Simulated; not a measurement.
GaSb (zinc blende, space group No. 216), PBE in a plane-wave PAW code, all energies at zero smearing, with the estimated change up to a 700 eV cutoff added, with one set of potentials and settings (totals compare only within such a set). Cell of 2 atoms (1 Ga, 1 Sb): -10267.843 eV.

```
element            reference phase  E (eV/atom)
-------  -------------------------  -----------
Ga       Cmce, 4 atoms in the cell   -3783.0209
Sb       R-3m, 2 atoms in the cell   -6484.4916
```

Formation energy per atom, worked out: (-10267.843 − 1×(-3783.0209) − 1×(-6484.4916))/2 = -0.165 eV/atom (-16 kJ per mol of atoms), at 0 K, without zero-point energy or fitted corrections.

Measured, for comparison: ΔH_f (eV/atom) -0.22 [room temperature; 298 K; as given in Yubo Zhang, Daniil A. Kitchaev, Julia Yang et al., npj Computational Materials (2018), doi:10.1038/s41524-018-0065-z] against -0.17. The calculation is for a static lattice.

Space group F-43m (zinc blende). Symmetry was held in the PBE relaxation. The references are the lowest solids computed at this level, not always the standard phases. Scalar-relativistic: spin–orbit coupling is off unless named, which matters more the heavier the elements.

Potentials: the later of the program's two PAW sets.
